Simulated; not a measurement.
# SiN₂+ (quartet): correlated methods under varied settings

What do other methods and options give for SiN₂+ (quartet) at this geometry, and how long do they take?

Program: an electronic-structure code, Gaussian basis. Level of theory: the settings change from run to run. These are calculated values, not measurements.

28 further runs of the same task are left out: 9 for a known fault of the program, 6 that didn't finish, 13 set aside as unsound or not needed.

## 1. The system

The geometry is a PBE0/def2-TZVP stationary point (not a proven minimum) of the parent state, kept for this charge and spin.

3 atoms, charge 1, spin multiplicity 4.

Atoms are counted from 1 here; the program's logs count them from 0.

Bond lengths: N1–N2 1.137 Å, N2–Si3 1.741 Å. Angles: N1–N2–Si3 180.0°.

Geometry (Å):

| atom | x (Å) | y (Å) | z (Å) |
| --- | --- | --- | --- |
| N1 | 0.0000 | 0.0000 | -1.3380 |
| N2 | 0.0000 | 0.0000 | -0.2013 |
| Si3 | 0.0000 | 0.0000 | 1.5393 |

## 2. MP2 on ROHF/6-31G

File in.yaml:

```yaml
crystal:
  periodic: [false, false, false]
  atoms:
    - {symbol: N, position_ang: [0.000000, 0.000000, -1.338000]}
    - {symbol: N, position_ang: [0.000000, 0.000000, -0.201300]}
    - {symbol: Si, position_ang: [0.000000, 0.000000, 1.539300]}
basis:
  gaussian: {orbitals: 6-31G}
total_charge: 1
magnetization: {spin_polarized: false, initial_magnetization: 3}
correlation: {method: mp2, electrons: outside_noble_gas}
```

Started as:

```bash
> dft run in.yaml --threads 1 --pin off --events-out ev --progress --plain --max-ram 2393MiB
```

What it wrote:

```text
Functional definition: HF
  name "HF"
  cite "Fock, Z. Phys. 61, 126 (1930) doi:10.1007/BF01340294"
  parent pbe
  exchange = exact_x
  correlation = 0
408 factors; integrals over basis functions are off by at most 1.3e-4 eV
mean field evaluation 1: about -10796.1601 eV, gradient 4.8e1 eV
mean field evaluation 2: about -10796.5493 eV, gradient 4.7e1 eV
mean field evaluation 4: about -10809.7386 eV, gradient 1.8e1 eV
mean field evaluation 8: about -10811.6008 eV, gradient 2.1e0 eV
mean field evaluation 16: about -10811.7342 eV, gradient 5.9e-7 eV
mean field evaluation 32: about -10804.3416 eV, gradient 1.3e1 eV
mean field evaluation 64: about -10806.0279 eV, gradient 8.2e0 eV
mean field -10811.73422353 eV, -397.3239042580 hartree, gradient 2.1e-6 eV, S^2 3.750000; 2 other end points of the search recorded, 0 dependent functions left out
mean field evaluation 96: about -10795.2231 eV, gradient 4.1e1 eV
mean field evaluation 128: about -10809.1421 eV, gradient 2.1e0 eV
mean field evaluation 160: about -10808.4979 eV, gradient 2.5e0 eV
7 core orbitals not correlated: weight in the atoms' cores, before any rotation towards them, 1.000 or more for the frozen orbitals, at most 0.000 for the correlated occupied ones
reference -10811.73422353 eV, -397.3239042580 hartree; 8, 5 occupied and 16, 19 virtual orbitals, 408 factors
second order -7.05453233 eV of doubles, -0.03183536 eV of singles
Total energy: -10818.82059122 eV, -397.5843234673 hartree
```

It took 0.48 s on 1 thread of Intel Xeon 6975P-C, shared host.

## 3. MP2 on ROHF/cc-pVDZ

in.yaml, as its differences from that of step 2:

```diff
@@ -7,5 +7,7 @@
 basis:
-  gaussian: {orbitals: 6-31G}
+  gaussian: {orbitals: cc-pVDZ}
 total_charge: 1
 magnetization: {spin_polarized: false, initial_magnetization: 3}
-correlation: {method: mp2, electrons: outside_noble_gas}
+correlation: {method: mp2, electrons: all}
+scf: {lower_state_search: full}
+output: {forces: true}
```

Launched as before.

What it wrote, cut to the lines that bear on the results:

```text
Functional definition: HF
  name "HF"
  cite "Fock, Z. Phys. 61, 126 (1930) doi:10.1007/BF01340294"
  parent pbe
[...]
461 factors; integrals over basis functions are off by at most 5.8e-4 eV
[...]
mean field -10814.48203533 eV, -397.4248844793 hartree, gradient 3.1e-6 eV, S^2 3.750000; 8 other end points of the search recorded, 0 dependent functions left out
[...]
reference -10814.48203533 eV, -397.4248844793 hartree; 15, 12 occupied and 31, 34 virtual orbitals, 461 factors
second order -9.82140933 eV of doubles, -0.03082459 eV of singles
[...]
Total energy: -10824.33426925 eV, -397.7869473977 hartree
Atom 0 at     0.000000     0.000000    -1.338000 Å, force     0.000000     0.000000    -0.837862 eV/Å
Atom 1 at     0.000000     0.000000    -0.201300 Å, force    -0.000000    -0.000000    -0.112809 eV/Å
Atom 2 at     0.000000     0.000000     1.539300 Å, force     0.000000    -0.000000     0.950671 eV/Å
Dipole moment:    -0.000000    -0.000000     0.563082 e Å
```

It took 1.5 s on 1 thread of Intel Xeon 6975P-C, shared host.

## 4. CISDT/STO-3G

in.yaml, as its differences from that of step 3:

```diff
@@ -7,7 +7,7 @@
 basis:
-  gaussian: {orbitals: cc-pVDZ}
+  gaussian: {orbitals: STO-3G}
 total_charge: 1
 magnetization: {spin_polarized: false, initial_magnetization: 3}
-correlation: {method: mp2, electrons: all}
-scf: {lower_state_search: full}
+hamiltonian: {pseudopotentials: {relativity: scalar}}
+correlation: {active_space: {ras: {orbitals: [5, 3, 4], electrons: 13, max_holes: 3, max_particles: 3}, fixed_orbitals: true}}
 output: {forces: true}
```

Launched as before.

What it wrote, cut to the lines that bear on the results:

```text
Functional definition: HF
  name "HF"
  cite "Fock, Z. Phys. 61, 126 (1930) doi:10.1007/BF01340294"
  parent pbe
[...]
229 factors; integrals over basis functions are off by at most 2.7e-5 eV
[...]
mean field -10700.90106465 eV, -393.2508607945 hartree, gradient 1.0e-6 eV, S^2 3.750000; 3 other end points of the search recorded, 0 dependent functions left out
reference -10700.90106465 eV, -393.2508607945 hartree; 15, 12 occupied and 4, 7 virtual orbitals, 229 factors
state -10705.62995721 eV, -393.4246443908 hartree
[...]
Total energy: -10705.62995721 eV, -393.4246443908 hartree
Relativity: scalar
Atom 0 at     0.000000     0.000000    -1.338000 Å, force     0.000000     0.000000    -9.593152 eV/Å
Atom 1 at     0.000000     0.000000    -0.201300 Å, force    -0.000000    -0.000000     9.574528 eV/Å
Atom 2 at     0.000000     0.000000     1.539300 Å, force     0.000000    -0.000000     0.018624 eV/Å
Dipole moment:     0.000000     0.000000     0.630255 e Å
```

Wall time 1.6 s (1 thread of Intel Xeon 6975P-C, shared host).

From the report: 10,500 determinants.

## 5. HF/cc-pVDZ

File in.yaml:

```yaml
crystal:
  periodic: [false, false, false]
  atoms:
    - {symbol: N, position_ang: [0.000000, 0.000000, -1.338000]}
    - {symbol: N, position_ang: [0.000000, 0.000000, -0.201300]}
    - {symbol: Si, position_ang: [0.000000, 0.000000, 1.539300]}
basis:
  gaussian: {orbitals: cc-pVDZ, fitting: {mean_field: def2-universal-jkfit}}
total_charge: 1
magnetization: {spin_polarized: false, initial_magnetization: 3}
hamiltonian: {xc: hf}
output: {orbitals: {seedname: orbitals}}
```

The command is unchanged.

What it wrote:

```text
Functional definition: HF
  name "HF"
  cite "Fock, Z. Phys. 61, 126 (1930) doi:10.1007/BF01340294"
  parent pbe
  exchange = exact_x
  correlation = 0
282 factors; integrals over basis functions are off by at most 1.8e-2 eV
mean field evaluation 1: about -10799.0419 eV, gradient 5.0e1 eV
mean field evaluation 2: about -10752.4300 eV, gradient 1.1e2 eV
mean field evaluation 4: about -10813.6471 eV, gradient 9.9e0 eV
mean field evaluation 8: about -10814.4794 eV, gradient 1.7e-1 eV
mean field evaluation 16: about -10809.7285 eV, gradient 1.6e0 eV
mean field evaluation 32: about -10806.5794 eV, gradient 1.4e1 eV
mean field evaluation 64: about -10807.4536 eV, gradient 1.6e1 eV
mean field evaluation 96: about -10801.6757 eV, gradient 6.3e0 eV
mean field -10814.47976277 eV, -397.4248009641 hartree, gradient 2.4e-5 eV, S^2 3.750000; 0 other end points of the search recorded, 0 dependent functions left out
reference -10814.47976277 eV, -397.4248009641 hartree; 15, 12 occupied and 31, 34 virtual orbitals, 282 factors
Total energy: -10814.47976277 eV, -397.4248009641 hartree
```

It took 0.36 s on 1 thread of Intel Xeon 6975P-C, shared host.

## 6. CASSCF(13,8)/cc-pVDZ

File in.yaml:

```yaml
crystal:
  periodic: [false, false, false]
  atoms:
    - {symbol: N, position_ang: [0.000000, 0.000000, -1.338000]}
    - {symbol: N, position_ang: [0.000000, 0.000000, -0.201300]}
    - {symbol: Si, position_ang: [0.000000, 0.000000, 1.539300]}
basis:
  gaussian: {orbitals: cc-pVDZ}
total_charge: 1
magnetization: {spin_polarized: false, initial_magnetization: 3}
correlation: {active_space: {window: {electrons: 13, orbitals: 8}}}
```

The command is unchanged.

What it wrote:

```text
Functional definition: HF
  name "HF"
  cite "Fock, Z. Phys. 61, 126 (1930) doi:10.1007/BF01340294"
  parent pbe
  exchange = exact_x
  correlation = 0
461 factors; integrals over basis functions are off by at most 5.8e-4 eV
mean field evaluation 1: about -10798.9400 eV, gradient 5.0e1 eV
mean field evaluation 2: about -10799.1356 eV, gradient 4.9e1 eV
mean field evaluation 4: about -10812.4955 eV, gradient 1.7e1 eV
mean field evaluation 8: about -10814.3857 eV, gradient 1.7e0 eV
mean field evaluation 16: about -10814.4820 eV, gradient 8.9e-7 eV
mean field evaluation 32: about -10806.8946 eV, gradient 3.2e1 eV
mean field evaluation 64: about -10808.4031 eV, gradient 8.7e0 eV
mean field -10814.48203533 eV, -397.4248844793 hartree, gradient 3.1e-6 eV, S^2 3.750000; 2 other end points of the search recorded, 0 dependent functions left out
reference -10814.48203533 eV, -397.4248844793 hartree; 15, 12 occupied and 31, 34 virtual orbitals, 461 factors
state -10814.49012156 eV, -397.4251816428 hartree
Total energy: -10814.49012156 eV, -397.4251816428 hartree
```

It took 4.5 s on 1 thread of Intel Xeon 6975P-C, shared host.

From the report: 56 determinants; active occupations 2.00, 2.00, 2.00, 2.00, 2.00, 1.00, 1.00, 1.00.

## 7. NEVPT2(5,4)/cc-pVDZ

in.yaml, as its differences from that of step 6:

```diff
@@ -10,2 +10,4 @@
 magnetization: {spin_polarized: false, initial_magnetization: 3}
-correlation: {active_space: {window: {electrons: 13, orbitals: 8}}}
+correlation: {method: sc_nevpt2, electrons: valence, active_space: {window: {electrons: 5, orbitals: 4}}}
+accuracy: high
+scf: {lower_state_search: light}
```

The command is unchanged.

What it wrote, cut to the lines that bear on the results:

```text
Functional definition: HF
  name "HF"
  cite "Fock, Z. Phys. 61, 126 (1930) doi:10.1007/BF01340294"
  parent pbe
[...]
914 factors; integrals over basis functions are off by at most 3.4e-9 eV
[...]
mean field -10814.48212548 eV, -397.4248877921 hartree, gradient 5.0e-8 eV, S^2 3.750000; 2 other end points of the search recorded, 0 dependent functions left out
reference -10814.48212548 eV, -397.4248877921 hartree; 15, 12 occupied and 31, 34 virtual orbitals, 914 factors
state -10814.48212548 eV, -397.4248877921 hartree
state -10814.48212548 eV, -397.4248877921 hartree; corrected -10823.74389788 eV, -397.7652516500 hartree
WARN: 1 active orbitals are nearly empty or full. The corrections depend on them more than the energy does, and are more stable in an active space without them
Total energy: -10823.74389788 eV, -397.7652516500 hartree
```

Wall time 1.5 s (1 thread of Intel Xeon 6975P-C, shared host).

From the report: 2 determinants; active occupations 2.00, 1.00, 1.00, 1.00. The report marks this result as in doubt.

## 8. CCSD(T) on UHF/cc-pVDZ

File in.yaml:

```yaml
crystal:
  periodic: [false, false, false]
  atoms:
    - {symbol: N, position_ang: [0.000000, 0.000000, -1.338000]}
    - {symbol: N, position_ang: [0.000000, 0.000000, -0.201300]}
    - {symbol: Si, position_ang: [0.000000, 0.000000, 1.539300]}
basis:
  gaussian: {orbitals: cc-pVDZ}
total_charge: 1
magnetization: {spin_polarized: true, initial_magnetization: 3}
correlation: {method: ccsd_t, electrons: valence, diis_vectors: 1}
```

The command is unchanged.

What it wrote, cut to the lines that bear on the results:

```text
Functional definition: HF
  name "HF"
  cite "Fock, Z. Phys. 61, 126 (1930) doi:10.1007/BF01340294"
  parent pbe
[...]
461 factors; integrals over basis functions are off by at most 5.8e-4 eV
[...]
mean field -10814.84726707 eV, -397.4383064981 hartree, gradient 2.1e-6 eV, S^2 4.035088; 8 other end points of the search recorded, 0 dependent functions left out
determinant -10814.84726707 eV, -397.4383064981 hartree, with singles and doubles -10824.23527158 eV, -397.7833093005 hartree
determinant -10811.88041638 eV, -397.3292767462 hartree, with singles and doubles -10821.22698981 eV, -397.6727569843 hartree
determinant -10811.60975048 eV, -397.3193299578 hartree, with singles and doubles -10820.47273124 eV, -397.6450384933 hartree
determinant -10811.48163268 eV, -397.3146217156 hartree, with singles and doubles -10820.37076236 eV, -397.6412912060 hartree
determinant -10811.45288735 eV, -397.3135653441 hartree, with singles and doubles -10822.19498831 eV, -397.7083302733 hartree
7 core orbitals not correlated: weight in the atoms' cores, before any rotation towards them, 1.000 or more for the frozen orbitals, at most 0.000 for the correlated occupied ones
reference -10814.84726707 eV, -397.4383064981 hartree; 8, 5 occupied and 31, 34 virtual orbitals, 461 factors
second order -8.41749277 eV of doubles, -0.00000000 eV of singles
cycle   1  -9.38975834 eV  change   -1.8e-3 eV  update   2.7e-3
[...]
cycle  17  -9.39283650 eV  change   -3.2e-6 eV  update   2.4e-6
perturbative correction -0.40668949 eV, -0.0149455630 hartree
Total energy: -10824.64679306 eV, -397.7984324359 hartree
```

Wall time 3.3 s (1 thread of Intel Xeon 6975P-C, shared host).

From the report: ⟨S²⟩ of the determinant 4.035 (pure quartet: 3.75); correlation -9.7995 eV; T1 0.053; largest double amplitude 0.08.

## 9. CASSCF(11,8)/cc-pVDZ

in.yaml, as its differences from that of step 8:

```diff
@@ -9,3 +9,4 @@
 total_charge: 1
-magnetization: {spin_polarized: true, initial_magnetization: 3}
-correlation: {method: ccsd_t, electrons: valence, diis_vectors: 1}
+magnetization: {spin_polarized: false, initial_magnetization: 3}
+correlation: {active_space: {window: {electrons: 11, orbitals: 8}, states: [{multiplicity: 4, weights: [1, 1, 0.5]}, {multiplicity: 6, weights: [1]}]}}
+output: {forces: true}
```

Same command.

What it wrote, cut to the lines that bear on the results:

```text
Functional definition: HF
  name "HF"
  cite "Fock, Z. Phys. 61, 126 (1930) doi:10.1007/BF01340294"
  parent pbe
[...]
837 factors; integrals over basis functions are off by at most 2.1e-7 eV
[...]
mean field -10814.48212543 eV, -397.4248877902 hartree, gradient 3.1e-6 eV, S^2 3.750000; 2 other end points of the search recorded, 0 dependent functions left out
reference -10814.48212543 eV, -397.4248877902 hartree; 15, 12 occupied and 31, 34 virtual orbitals, 837 factors
state -10815.36868647 eV, -397.4574683078 hartree
state -10811.41240629 eV, -397.3120776925 hartree
state -10810.75624365 eV, -397.2879641606 hartree
state -10808.31483710 eV, -397.1982441246 hartree
the orbitals are reached from those of the next higher spin: the first search ends at -10811.56060474 eV, -397.3175238852 hartree
[...]
Total energy: -10811.56401477 eV, -397.3176492015 hartree
Atom 0 at     0.000000     0.000000    -1.338000 Å, force     0.000000     0.000000    -8.185455 eV/Å
Atom 1 at     0.000000     0.000000    -0.201300 Å, force    -0.000000    -0.000000     5.707086 eV/Å
Atom 2 at     0.000000     0.000000     1.539300 Å, force     0.000000     0.000000     2.478369 eV/Å
Dipole moment:    -0.000000    -0.000000     0.388828 e Å
```

Run time: 4.9 s. Hardware: 1 thread of Intel Xeon 6975P-C, shared host.

From the report: 560 determinants; active occupations (of the averaged states) 2.00, 2.00, 1.86, 1.41, 1.41, 1.00, 0.85, 0.48.

## 10. BCCD(T)/cc-pVDZ

File in.yaml:

```yaml
crystal:
  periodic: [false, false, false]
  atoms:
    - {symbol: N, position_ang: [0.000000, 0.000000, -1.338000]}
    - {symbol: N, position_ang: [0.000000, 0.000000, -0.201300]}
    - {symbol: Si, position_ang: [0.000000, 0.000000, 1.539300]}
basis:
  gaussian: {orbitals: cc-pVDZ}
total_charge: 1
magnetization: {spin_polarized: true, initial_magnetization: 3}
hamiltonian: {xc: {name: PBE0}}
correlation: {method: bccd_t, electrons: outside_noble_gas, diis_vectors: 1}
scf: {lower_state_search: off}
output: {forces: true}
```

Same command.

What it wrote, cut to the lines that bear on the results:

```text
Functional definition: PBE0
  name "PBE0"
  cite "Adamo & Barone, J. Chem. Phys. 110, 6158 (1999) doi:10.1063/1.478522"
  cite "Perdew, Burke & Ernzerhof, Phys. Rev. Lett. 77, 3865 (1996) doi:10.1103/PhysRevLett.77.3865"
  parent pbe
[...]
461 factors; integrals over basis functions are off by at most 5.8e-4 eV
[...]
mean field -10837.67629859 eV, -398.2772579323 hartree, gradient 7.3e-7 eV, S^2 3.771398; 0 other end points of the search recorded, 0 dependent functions left out
7 core orbitals not correlated: weight in the atoms' cores, before any rotation towards them, 1.000 or more for the frozen orbitals, at most 0.000 for the correlated occupied ones
reference -10814.05264964 eV, -397.4091048460 hartree; 8, 5 occupied and 31, 34 virtual orbitals, 461 factors
second order -10.04217260 eV of doubles, -0.36371348 eV of singles
cycle   1  -9.52317484 eV  change    8.8e-1 eV  update   1.2e-1
[...]
cycle  40  -10.08394017 eV  change   -2.4e-7 eV  update   1.4e-6
perturbative correction -0.47230546 eV, -0.0173569054 hartree
[...]
Total energy: -10824.60889526 eV, -397.7970397173 hartree
Atom 0 at     0.000000     0.000000    -1.338000 Å, force     0.000000    -0.000000     0.070796 eV/Å
Atom 1 at     0.000000     0.000000    -0.201300 Å, force    -0.000000    -0.000000    -1.032427 eV/Å
Atom 2 at     0.000000     0.000000     1.539300 Å, force    -0.000000     0.000000     0.961631 eV/Å
Dipole moment:    -0.000000    -0.000000     0.549155 e Å
Checks for a lower state left out: starts, cluster_reference, orbital_swaps, neighbouring_geometries, increment
```

Run time: 5.5 s. Hardware: 1 thread of Intel Xeon 6975P-C, shared host.

From the report: ⟨S²⟩ of the determinant 3.771 (pure quartet: 3.75); correlation -10.5562 eV; largest double amplitude 0.07.

## 11. All runs side by side

 † marks a result that the program doubts.

| level | correlated | functions | energy (eV) | time |
| --- | --- | --- | --- | --- |
| MP2 on ROHF/6-31G | outside noble gas | 31 | -10818.8206 | 0.48 s |
| MP2 on ROHF/cc-pVDZ | all | 46 | -10824.3343 | 1.5 s |
| CISDT/STO-3G (relativity set) | valence | 19 | -10705.6300 | 1.6 s |
| HF/cc-pVDZ |  | 46 | -10814.4798 | 0.36 s |
| CASSCF(13,8)/cc-pVDZ |  | 46 | -10814.4901 | 4.5 s |
| NEVPT2(5,4)/cc-pVDZ † | valence | 46 | -10823.7439 | 1.5 s |
| CCSD(T) on UHF/cc-pVDZ | valence | 46 | -10824.6468 | 3.3 s |
| CASSCF(11,8)/cc-pVDZ (mean of several states) |  | 46 | -10811.5640 | 4.9 s |
| BCCD(T)/cc-pVDZ (on PBE0 orbitals) | outside noble gas | 46 | -10824.6089 | 5.5 s |

## 12. What came out

| quantity | value |
| --- | --- |
| runs | 9 |
| quickest | HF/cc-pVDZ, 0.36 s |
| slowest | BCCD(T)/cc-pVDZ (on PBE0 orbitals), 5.5 s |

**Reading.** Total energies in different bases, with other cores or another treatment of relativity can't be set against each other. BCCD(T)/cc-pVDZ (on PBE0 orbitals) took 15 times as long as HF/cc-pVDZ; the jobs differ in more than the method.
